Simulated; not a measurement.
# H2SO (triplet): PBE0, B3LYP, wB97M-V over a scan of the distance O1–H3 along a hydrogen transfer, cc-pVDZ, part 2 of 3

Gaussian basis; cc-pVDZ, all electrons in the functionals. The steps go on from the part before.

## (12) B3LYP, 0.960 Å

Input file in.yaml:

```yaml
crystal:
  periodic: [false, false, false]
  atoms:
    - {symbol: O, position_ang: [-0.843055, -0.231644, 0.000000]}
    - {symbol: H, position_ang: [-1.092364, 0.694932, 0.000000]}
    - {symbol: H, position_ang: [0.116474, -0.231644, 0.000000]}
    - {symbol: S, position_ang: [1.818945, -0.231644, 0.000000]}
basis:
  gaussian: {orbitals: cc-pVDZ}
magnetization: {spin_polarized: true, initial_magnetization: 2}
hamiltonian: {xc: {name: B3LYP}}
```

On the command line:

```bash
dft run in.yaml --threads 1 --pin off --events-out ev --progress --plain --max-ram 2393MiB
```

Log (excerpt; [...] marks lines left out):

```text
Functional definition: B3LYP
  name "B3LYP"
  cite "Stephens, Devlin, Chabalowski & Frisch, J. Phys. Chem. 98, 11623 (1994) doi:10.1021/j100096a001"
  cite "Becke, Phys. Rev. A 38, 3098 (1988) doi:10.1103/PhysRevA.38.3098"
  cite "Lee, Yang & Parr, Phys. Rev. B 37, 785 (1988) doi:10.1103/PhysRevB.37.785"
  cite "Vosko, Wilk & Nusair, Can. J. Phys. 58, 1200 (1980) doi:10.1139/p80-159"
[...]
409 factors; integrals over basis functions are off by at most 1.4e-3 eV
[...]
mean field -12912.63616212 eV, -474.5306264588 hartree, gradient 2.0e-6 eV, S^2 2.003588; 3 other end points of the search recorded, 0 dependent functions left out
reference -12912.63632551 eV, -474.5306324631 hartree; 14, 12 occupied and 28, 30 virtual orbitals, 409 factors
Total energy: -12912.63632551 eV, -474.5306324631 hartree
```

Run time: 2.8 s. Hardware: 1 thread of Arm Neoverse V2, shared host.

From the report: ⟨S²⟩ of the determinant 2.004 (pure triplet: 2.00).

## (13) B3LYP, 1.006 Å

Input file in.yaml:

```yaml
crystal:
  periodic: [false, false, false]
  atoms:
    - {symbol: O, position_ang: [-0.854673, -0.231644, 0.000000]}
    - {symbol: H, position_ang: [-1.103982, 0.694932, 0.000000]}
    - {symbol: H, position_ang: [0.151327, -0.231644, 0.000000]}
    - {symbol: S, position_ang: [1.807327, -0.231644, 0.000000]}
basis:
  gaussian: {orbitals: cc-pVDZ}
magnetization: {spin_polarized: true, initial_magnetization: 2}
hamiltonian: {xc: {name: B3LYP}}
```

Launched as before.

Log (excerpt; [...] marks lines left out):

```text
Functional definition: B3LYP
  name "B3LYP"
  cite "Stephens, Devlin, Chabalowski & Frisch, J. Phys. Chem. 98, 11623 (1994) doi:10.1021/j100096a001"
  cite "Becke, Phys. Rev. A 38, 3098 (1988) doi:10.1103/PhysRevA.38.3098"
  cite "Lee, Yang & Parr, Phys. Rev. B 37, 785 (1988) doi:10.1103/PhysRevB.37.785"
  cite "Vosko, Wilk & Nusair, Can. J. Phys. 58, 1200 (1980) doi:10.1139/p80-159"
[...]
409 factors; integrals over basis functions are off by at most 1.4e-3 eV
[...]
mean field -12912.61839336 eV, -474.5299734688 hartree, gradient 8.4e-7 eV, S^2 2.004304; 3 other end points of the search recorded, 0 dependent functions left out
reference -12912.61855684 eV, -474.5299794767 hartree; 14, 12 occupied and 28, 30 virtual orbitals, 409 factors
Total energy: -12912.61855684 eV, -474.5299794767 hartree
```

Run time: 2.9 s. Hardware: 1 thread of Arm Neoverse V2, shared host.

From the report: ⟨S²⟩ of the determinant 2.004 (pure triplet: 2.00).

From 0.960 Å: +0.4 kcal/mol.

## (14) B3LYP, 1.052 Å

Input file in.yaml:

```yaml
crystal:
  periodic: [false, false, false]
  atoms:
    - {symbol: O, position_ang: [-0.866173, -0.231644, 0.000000]}
    - {symbol: H, position_ang: [-1.115482, 0.694932, 0.000000]}
    - {symbol: H, position_ang: [0.185827, -0.231644, 0.000000]}
    - {symbol: S, position_ang: [1.795827, -0.231644, 0.000000]}
basis:
  gaussian: {orbitals: cc-pVDZ}
magnetization: {spin_polarized: true, initial_magnetization: 2}
hamiltonian: {xc: {name: B3LYP}}
```

The command is unchanged.

Log (excerpt; [...] marks lines left out):

```text
Functional definition: B3LYP
  name "B3LYP"
  cite "Stephens, Devlin, Chabalowski & Frisch, J. Phys. Chem. 98, 11623 (1994) doi:10.1021/j100096a001"
  cite "Becke, Phys. Rev. A 38, 3098 (1988) doi:10.1103/PhysRevA.38.3098"
  cite "Lee, Yang & Parr, Phys. Rev. B 37, 785 (1988) doi:10.1103/PhysRevB.37.785"
  cite "Vosko, Wilk & Nusair, Can. J. Phys. 58, 1200 (1980) doi:10.1139/p80-159"
[...]
410 factors; integrals over basis functions are off by at most 1.6e-3 eV
[...]
mean field -12912.53890568 eV, -474.5270523504 hartree, gradient 8.8e-6 eV, S^2 2.005242; 4 other end points of the search recorded, 0 dependent functions left out
reference -12912.53906930 eV, -474.5270583634 hartree; 14, 12 occupied and 28, 30 virtual orbitals, 410 factors
Total energy: -12912.53906930 eV, -474.5270583634 hartree
```

Run time: 3 s. Hardware: 1 thread of Arm Neoverse V2, shared host.

From the report: ⟨S²⟩ of the determinant 2.005 (pure triplet: 2.00).

From 0.960 Å: +2.2 kcal/mol.

## (15) B3LYP, 1.098 Å

Input file in.yaml:

```yaml
crystal:
  periodic: [false, false, false]
  atoms:
    - {symbol: O, position_ang: [-0.877673, -0.231644, 0.000000]}
    - {symbol: H, position_ang: [-1.126982, 0.694932, 0.000000]}
    - {symbol: H, position_ang: [0.220327, -0.231644, 0.000000]}
    - {symbol: S, position_ang: [1.784327, -0.231644, 0.000000]}
basis:
  gaussian: {orbitals: cc-pVDZ}
magnetization: {spin_polarized: true, initial_magnetization: 2}
hamiltonian: {xc: {name: B3LYP}}
```

Same command.

Log (excerpt; [...] marks lines left out):

```text
Functional definition: B3LYP
  name "B3LYP"
  cite "Stephens, Devlin, Chabalowski & Frisch, J. Phys. Chem. 98, 11623 (1994) doi:10.1021/j100096a001"
  cite "Becke, Phys. Rev. A 38, 3098 (1988) doi:10.1103/PhysRevA.38.3098"
  cite "Lee, Yang & Parr, Phys. Rev. B 37, 785 (1988) doi:10.1103/PhysRevB.37.785"
  cite "Vosko, Wilk & Nusair, Can. J. Phys. 58, 1200 (1980) doi:10.1139/p80-159"
[...]
410 factors; integrals over basis functions are off by at most 1.6e-3 eV
[...]
mean field -12912.42528196 eV, -474.5228767556 hartree, gradient 2.4e-6 eV, S^2 2.006340; 4 other end points of the search recorded, 0 dependent functions left out
reference -12912.42544570 eV, -474.5228827733 hartree; 14, 12 occupied and 28, 30 virtual orbitals, 410 factors
Total energy: -12912.42544570 eV, -474.5228827733 hartree
```

Run time: 2.8 s. Hardware: 1 thread of Arm Neoverse V2, shared host.

From the report: ⟨S²⟩ of the determinant 2.006 (pure triplet: 2.00).

From 0.960 Å: +4.9 kcal/mol.

## (16) B3LYP, 1.144 Å

Input file in.yaml:

```yaml
crystal:
  periodic: [false, false, false]
  atoms:
    - {symbol: O, position_ang: [-0.889173, -0.231644, 0.000000]}
    - {symbol: H, position_ang: [-1.138482, 0.694932, 0.000000]}
    - {symbol: H, position_ang: [0.254827, -0.231644, 0.000000]}
    - {symbol: S, position_ang: [1.772827, -0.231644, 0.000000]}
basis:
  gaussian: {orbitals: cc-pVDZ}
magnetization: {spin_polarized: true, initial_magnetization: 2}
hamiltonian: {xc: {name: B3LYP}}
```

Same command.

Log (excerpt; [...] marks lines left out):

```text
Functional definition: B3LYP
  name "B3LYP"
  cite "Stephens, Devlin, Chabalowski & Frisch, J. Phys. Chem. 98, 11623 (1994) doi:10.1021/j100096a001"
  cite "Becke, Phys. Rev. A 38, 3098 (1988) doi:10.1103/PhysRevA.38.3098"
  cite "Lee, Yang & Parr, Phys. Rev. B 37, 785 (1988) doi:10.1103/PhysRevB.37.785"
  cite "Vosko, Wilk & Nusair, Can. J. Phys. 58, 1200 (1980) doi:10.1139/p80-159"
[...]
411 factors; integrals over basis functions are off by at most 1.4e-3 eV
[...]
mean field -12912.29730562 eV, -474.5181737120 hartree, gradient 9.4e-6 eV, S^2 2.007417; 4 other end points of the search recorded, 0 dependent functions left out
reference -12912.29746944 eV, -474.5181797325 hartree; 14, 12 occupied and 28, 30 virtual orbitals, 411 factors
Total energy: -12912.29746944 eV, -474.5181797325 hartree
```

Run time: 2.6 s. Hardware: 1 thread of Arm Neoverse V2, shared host.

From the report: ⟨S²⟩ of the determinant 2.007 (pure triplet: 2.00).

From 0.960 Å: +7.8 kcal/mol.

## (17) B3LYP, 1.190 Å

Input file in.yaml:

```yaml
crystal:
  periodic: [false, false, false]
  atoms:
    - {symbol: O, position_ang: [-0.900673, -0.231644, 0.000000]}
    - {symbol: H, position_ang: [-1.149982, 0.694932, 0.000000]}
    - {symbol: H, position_ang: [0.289327, -0.231644, 0.000000]}
    - {symbol: S, position_ang: [1.761327, -0.231644, 0.000000]}
basis:
  gaussian: {orbitals: cc-pVDZ}
magnetization: {spin_polarized: true, initial_magnetization: 2}
hamiltonian: {xc: {name: B3LYP}}
```

The command is unchanged.

Log (excerpt; [...] marks lines left out):

```text
Functional definition: B3LYP
  name "B3LYP"
  cite "Stephens, Devlin, Chabalowski & Frisch, J. Phys. Chem. 98, 11623 (1994) doi:10.1021/j100096a001"
  cite "Becke, Phys. Rev. A 38, 3098 (1988) doi:10.1103/PhysRevA.38.3098"
  cite "Lee, Yang & Parr, Phys. Rev. B 37, 785 (1988) doi:10.1103/PhysRevB.37.785"
  cite "Vosko, Wilk & Nusair, Can. J. Phys. 58, 1200 (1980) doi:10.1139/p80-159"
[...]
410 factors; integrals over basis functions are off by at most 1.6e-3 eV
[...]
mean field -12912.16727554 eV, -474.5133951946 hartree, gradient 1.9e-6 eV, S^2 2.008214; 4 other end points of the search recorded, 0 dependent functions left out
reference -12912.16743937 eV, -474.5134012155 hartree; 14, 12 occupied and 28, 30 virtual orbitals, 410 factors
Total energy: -12912.16743937 eV, -474.5134012155 hartree
```

Wall time 2.7 s (1 thread of Arm Neoverse V2, shared host).

From the report: ⟨S²⟩ of the determinant 2.008 (pure triplet: 2.00).

From 0.960 Å: +10.8 kcal/mol.

## (18) B3LYP, 1.236 Å

Input file in.yaml:

```yaml
crystal:
  periodic: [false, false, false]
  atoms:
    - {symbol: O, position_ang: [-0.912173, -0.231644, 0.000000]}
    - {symbol: H, position_ang: [-1.161482, 0.694932, 0.000000]}
    - {symbol: H, position_ang: [0.323827, -0.231644, 0.000000]}
    - {symbol: S, position_ang: [1.749827, -0.231644, 0.000000]}
basis:
  gaussian: {orbitals: cc-pVDZ}
magnetization: {spin_polarized: true, initial_magnetization: 2}
hamiltonian: {xc: {name: B3LYP}}
```

The command is unchanged.

Log (excerpt; [...] marks lines left out):

```text
Functional definition: B3LYP
  name "B3LYP"
  cite "Stephens, Devlin, Chabalowski & Frisch, J. Phys. Chem. 98, 11623 (1994) doi:10.1021/j100096a001"
  cite "Becke, Phys. Rev. A 38, 3098 (1988) doi:10.1103/PhysRevA.38.3098"
  cite "Lee, Yang & Parr, Phys. Rev. B 37, 785 (1988) doi:10.1103/PhysRevB.37.785"
  cite "Vosko, Wilk & Nusair, Can. J. Phys. 58, 1200 (1980) doi:10.1139/p80-159"
[...]
410 factors; integrals over basis functions are off by at most 1.5e-3 eV
[...]
mean field -12912.03971807 eV, -474.5087075444 hartree, gradient 7.3e-6 eV, S^2 2.008518; 4 other end points of the search recorded, 0 dependent functions left out
reference -12912.03988184 eV, -474.5087135626 hartree; 14, 12 occupied and 28, 30 virtual orbitals, 410 factors
Total energy: -12912.03988184 eV, -474.5087135626 hartree
```

Wall time 3.4 s (1 thread of Arm Neoverse V2, shared host).

From the report: ⟨S²⟩ of the determinant 2.009 (pure triplet: 2.00).

From 0.960 Å: +13.8 kcal/mol.

## (19) B3LYP, 1.282 Å

Input file in.yaml:

```yaml
crystal:
  periodic: [false, false, false]
  atoms:
    - {symbol: O, position_ang: [-0.923673, -0.231644, 0.000000]}
    - {symbol: H, position_ang: [-1.172982, 0.694932, 0.000000]}
    - {symbol: H, position_ang: [0.358327, -0.231644, 0.000000]}
    - {symbol: S, position_ang: [1.738327, -0.231644, 0.000000]}
basis:
  gaussian: {orbitals: cc-pVDZ}
magnetization: {spin_polarized: true, initial_magnetization: 2}
hamiltonian: {xc: {name: B3LYP}}
```

The command is unchanged.

Log (excerpt; [...] marks lines left out):

```text
Functional definition: B3LYP
  name "B3LYP"
  cite "Stephens, Devlin, Chabalowski & Frisch, J. Phys. Chem. 98, 11623 (1994) doi:10.1021/j100096a001"
  cite "Becke, Phys. Rev. A 38, 3098 (1988) doi:10.1103/PhysRevA.38.3098"
  cite "Lee, Yang & Parr, Phys. Rev. B 37, 785 (1988) doi:10.1103/PhysRevB.37.785"
  cite "Vosko, Wilk & Nusair, Can. J. Phys. 58, 1200 (1980) doi:10.1139/p80-159"
[...]
411 factors; integrals over basis functions are off by at most 1.4e-3 eV
[...]
mean field -12911.91138184 eV, -474.5039912746 hartree, gradient 4.8e-6 eV, S^2 2.008293; 5 other end points of the search recorded, 0 dependent functions left out
reference -12911.91154545 eV, -474.5039972874 hartree; 14, 12 occupied and 28, 30 virtual orbitals, 411 factors
Total energy: -12911.91154545 eV, -474.5039972874 hartree
```

It took 3.6 s on 1 thread of Arm Neoverse V2, shared host.

From the report: ⟨S²⟩ of the determinant 2.008 (pure triplet: 2.00).

From 0.960 Å: +16.7 kcal/mol.

## (20) wB97M-V, 0.892 Å

Input file in.yaml:

```yaml
crystal:
  periodic: [false, false, false]
  atoms:
    - {symbol: O, position_ang: [-0.826173, -0.231644, 0.000000]}
    - {symbol: H, position_ang: [-1.075482, 0.694932, 0.000000]}
    - {symbol: H, position_ang: [0.065827, -0.231644, 0.000000]}
    - {symbol: S, position_ang: [1.835827, -0.231644, 0.000000]}
basis:
  gaussian: {orbitals: cc-pVDZ}
magnetization: {spin_polarized: true, initial_magnetization: 2}
hamiltonian: {xc: {name: wB97M-V}}
output: {forces: true, orbitals: {seedname: orbitals}}
```

Same command.

Log:

```text
Functional definition: wB97M-V
  name "wB97M-V"
  cite "Mardirossian & Head-Gordon, J. Chem. Phys. 144, 214110 (2016) doi:10.1063/1.4952647"
  cite "Becke, J. Chem. Phys. 107, 8554 (1997) doi:10.1063/1.475007"
  cite "Vydrov & Van Voorhis, J. Chem. Phys. 133, 244103 (2010) doi:10.1063/1.3521275"
  # Of w^i u^j: cxij and so on, Table III.
  parameter omega = 0.3/bohr
  parameter cx = 0.15
  parameter cx01 = 1.007
  parameter cx10 = 0.259
  parameter css00 = 0.443
  parameter css04 = -1.437
  parameter css10 = -4.535
  parameter css20 = -3.390
  parameter css43 = 4.278
  parameter cos00 = 1.000
  parameter cos10 = 1.358
  parameter cos20 = 2.924
  parameter cos21 = -8.812
  parameter cos60 = -1.390
  parameter cos61 = 9.142
  parameter b = 6.0
  parameter c = 0.01
  gx(w, u) = 1 - cx + cx01*u + cx10*w
  gss(w, u) = css00 + css04*u^4 + css10*w + css20*w^2 + css43*w^4*u^3
  gos(w, u) = cos00 + cos10*w + (cos20 + cos21*u)*w^2 + (cos60 + cos61*u)*w^6
  exchange = spin_sum(e_x_unif_sr(omega)*gx(b97_w, b97_u_x)) + cx*exact_x_sr(omega) + exact_x_lr(omega)
  correlation = spin_sum(e_c_pw_mod_same_spin*gss(b97_w, b97_u_same))
      + integral(e_c_pw_mod_opposite_spin*gos(b97_w_opposite, b97_u_opposite)) + vv10(b, c)
407 factors; integrals over basis functions are off by at most 1.5e-3 eV
116 factors; integrals over basis functions are off by at most 1.0e-5 eV
mean field evaluation 1: about -12906.6562 eV, gradient 3.2e1 eV
mean field evaluation 2: about -12904.7701 eV, gradient 3.9e1 eV
mean field evaluation 4: about -12910.2823 eV, gradient 6.0e-1 eV
mean field evaluation 8: about -12910.3413 eV, gradient 1.7e-1 eV
mean field evaluation 16: about -12910.3430 eV, gradient 2.3e-2 eV
mean field evaluation 32: about -12910.4860 eV, gradient 4.2e-6 eV
mean field -12910.48598944 eV, -474.4516090701 hartree, gradient 4.2e-6 eV, S^2 2.002424; 3 other end points of the search recorded, 0 dependent functions left out
the calculation of the forces begins
reference -12910.48601391 eV, -474.4516099694 hartree; 14, 12 occupied and 28, 30 virtual orbitals, 407 factors
Total energy: -12910.48601391 eV, -474.4516099694 hartree
Atom 0 at    -0.826173    -0.231644     0.000000 Å, force    -5.956425    -0.312256     0.000000 eV/Å
Atom 1 at    -1.075482     0.694932     0.000000 Å, force    -0.016796     0.386267    -0.000000 eV/Å
Atom 2 at     0.065827    -0.231644     0.000000 Å, force     4.288883    -0.156923    -0.000000 eV/Å
Atom 3 at     1.835827    -0.231644     0.000000 Å, force     1.684338     0.082912     0.000000 eV/Å
Dipole moment:     0.155134     0.313103     0.000000 e Å
```

It took 15 s on 1 thread of Arm Neoverse V2, shared host.

From the report: ⟨S²⟩ of the determinant 2.002 (pure triplet: 2.00).

## (21) wB97M-V, 0.960 Å

Input file in.yaml:

```yaml
crystal:
  periodic: [false, false, false]
  atoms:
    - {symbol: O, position_ang: [-0.843055, -0.231644, 0.000000]}
    - {symbol: H, position_ang: [-1.092364, 0.694932, 0.000000]}
    - {symbol: H, position_ang: [0.116474, -0.231644, 0.000000]}
    - {symbol: S, position_ang: [1.818945, -0.231644, 0.000000]}
basis:
  gaussian: {orbitals: cc-pVDZ}
magnetization: {spin_polarized: true, initial_magnetization: 2}
hamiltonian: {xc: {name: wB97M-V}}
output: {orbitals: {seedname: orbitals}}
```

Same command.

Log (excerpt; [...] marks lines left out):

```text
Functional definition: wB97M-V
  name "wB97M-V"
  cite "Mardirossian & Head-Gordon, J. Chem. Phys. 144, 214110 (2016) doi:10.1063/1.4952647"
  cite "Becke, J. Chem. Phys. 107, 8554 (1997) doi:10.1063/1.475007"
  cite "Vydrov & Van Voorhis, J. Chem. Phys. 133, 244103 (2010) doi:10.1063/1.3521275"
  # Of w^i u^j: cxij and so on, Table III.
[...]
  gx(w, u) = 1 - cx + cx01*u + cx10*w
[...]
409 factors; integrals over basis functions are off by at most 1.4e-3 eV
116 factors; integrals over basis functions are off by at most 1.0e-5 eV
[...]
mean field -12910.61768228 eV, -474.4564486929 hartree, gradient 5.3e-6 eV, S^2 2.003180; 3 other end points of the search recorded, 0 dependent functions left out
reference -12910.61770674 eV, -474.4564495917 hartree; 14, 12 occupied and 28, 30 virtual orbitals, 409 factors
Total energy: -12910.61770674 eV, -474.4564495917 hartree
```

It took 11 s on 1 thread of Arm Neoverse V2, shared host.

From the report: ⟨S²⟩ of the determinant 2.003 (pure triplet: 2.00).

## (22) wB97M-V, 1.006 Å

Input file in.yaml:

```yaml
crystal:
  periodic: [false, false, false]
  atoms:
    - {symbol: O, position_ang: [-0.854673, -0.231644, 0.000000]}
    - {symbol: H, position_ang: [-1.103982, 0.694932, 0.000000]}
    - {symbol: H, position_ang: [0.151327, -0.231644, 0.000000]}
    - {symbol: S, position_ang: [1.807327, -0.231644, 0.000000]}
basis:
  gaussian: {orbitals: cc-pVDZ}
magnetization: {spin_polarized: true, initial_magnetization: 2}
hamiltonian: {xc: {name: wB97M-V}}
output: {forces: true, orbitals: {seedname: orbitals}}
```

The command is unchanged.

Log:

```text
Functional definition: wB97M-V
  name "wB97M-V"
  cite "Mardirossian & Head-Gordon, J. Chem. Phys. 144, 214110 (2016) doi:10.1063/1.4952647"
  cite "Becke, J. Chem. Phys. 107, 8554 (1997) doi:10.1063/1.475007"
  cite "Vydrov & Van Voorhis, J. Chem. Phys. 133, 244103 (2010) doi:10.1063/1.3521275"
  # Of w^i u^j: cxij and so on, Table III.
  parameter omega = 0.3/bohr
  parameter cx = 0.15
  parameter cx01 = 1.007
  parameter cx10 = 0.259
  parameter css00 = 0.443
  parameter css04 = -1.437
  parameter css10 = -4.535
  parameter css20 = -3.390
  parameter css43 = 4.278
  parameter cos00 = 1.000
  parameter cos10 = 1.358
  parameter cos20 = 2.924
  parameter cos21 = -8.812
  parameter cos60 = -1.390
  parameter cos61 = 9.142
  parameter b = 6.0
  parameter c = 0.01
  gx(w, u) = 1 - cx + cx01*u + cx10*w
  gss(w, u) = css00 + css04*u^4 + css10*w + css20*w^2 + css43*w^4*u^3
  gos(w, u) = cos00 + cos10*w + (cos20 + cos21*u)*w^2 + (cos60 + cos61*u)*w^6
  exchange = spin_sum(e_x_unif_sr(omega)*gx(b97_w, b97_u_x)) + cx*exact_x_sr(omega) + exact_x_lr(omega)
  correlation = spin_sum(e_c_pw_mod_same_spin*gss(b97_w, b97_u_same))
      + integral(e_c_pw_mod_opposite_spin*gos(b97_w_opposite, b97_u_opposite)) + vv10(b, c)
409 factors; integrals over basis functions are off by at most 1.4e-3 eV
116 factors; integrals over basis functions are off by at most 1.0e-5 eV
mean field evaluation 1: about -12906.3417 eV, gradient 3.3e1 eV
mean field evaluation 2: about -12897.8268 eV, gradient 5.5e1 eV
mean field evaluation 4: about -12910.2716 eV, gradient 1.1e0 eV
mean field evaluation 8: about -12910.3390 eV, gradient 1.8e-1 eV
mean field evaluation 16: about -12910.5419 eV, gradient 1.1e0 eV
mean field evaluation 32: about -12910.5502 eV, gradient 9.7e-2 eV
mean field -12910.57336188 eV, -474.4548199482 hartree, gradient 1.2e-6 eV, S^2 2.004057; 3 other end points of the search recorded, 0 dependent functions left out
the calculation of the forces begins
reference -12910.57338634 eV, -474.4548208470 hartree; 14, 12 occupied and 28, 30 virtual orbitals, 409 factors
Total energy: -12910.57338634 eV, -474.4548208470 hartree
Atom 0 at    -0.854673    -0.231644     0.000000 Å, force    -0.121760    -0.547019     0.000000 eV/Å
Atom 1 at    -1.103982     0.694932     0.000000 Å, force     0.074451     0.544768    -0.000000 eV/Å
Atom 2 at     0.151327    -0.231644     0.000000 Å, force    -1.770990    -0.120053     0.000000 eV/Å
Atom 3 at     1.807327    -0.231644     0.000000 Å, force     1.818299     0.122304    -0.000000 eV/Å
Dipole moment:     0.130748     0.306488     0.000000 e Å
```

Run time: 12 s. Hardware: 1 thread of Arm Neoverse V2, shared host.

From the report: ⟨S²⟩ of the determinant 2.004 (pure triplet: 2.00).

From 0.960 Å: +1.0 kcal/mol.

## (23) wB97M-V, 1.052 Å

Input file in.yaml:

```yaml
crystal:
  periodic: [false, false, false]
  atoms:
    - {symbol: O, position_ang: [-0.866173, -0.231644, 0.000000]}
    - {symbol: H, position_ang: [-1.115482, 0.694932, 0.000000]}
    - {symbol: H, position_ang: [0.185827, -0.231644, 0.000000]}
    - {symbol: S, position_ang: [1.795827, -0.231644, 0.000000]}
basis:
  gaussian: {orbitals: cc-pVDZ}
magnetization: {spin_polarized: true, initial_magnetization: 2}
hamiltonian: {xc: {name: wB97M-V}}
output: {orbitals: {seedname: orbitals}}
```

Launched as before.

Log (excerpt; [...] marks lines left out):

```text
Functional definition: wB97M-V
  name "wB97M-V"
  cite "Mardirossian & Head-Gordon, J. Chem. Phys. 144, 214110 (2016) doi:10.1063/1.4952647"
  cite "Becke, J. Chem. Phys. 107, 8554 (1997) doi:10.1063/1.475007"
  cite "Vydrov & Van Voorhis, J. Chem. Phys. 133, 244103 (2010) doi:10.1063/1.3521275"
  # Of w^i u^j: cxij and so on, Table III.
[...]
  gx(w, u) = 1 - cx + cx01*u + cx10*w
[...]
410 factors; integrals over basis functions are off by at most 1.6e-3 eV
116 factors; integrals over basis functions are off by at most 1.0e-5 eV
[...]
mean field -12910.46571456 eV, -474.4508639822 hartree, gradient 1.5e-6 eV, S^2 2.005285; 3 other end points of the search recorded, 0 dependent functions left out
reference -12910.46573902 eV, -474.4508648812 hartree; 14, 12 occupied and 28, 30 virtual orbitals, 410 factors
Total energy: -12910.46573902 eV, -474.4508648812 hartree
```

Run time: 9.5 s. Hardware: 1 thread of Arm Neoverse V2, shared host.

From the report: ⟨S²⟩ of the determinant 2.005 (pure triplet: 2.00).

From 0.960 Å: +3.5 kcal/mol.

[end of part 2 of 3]
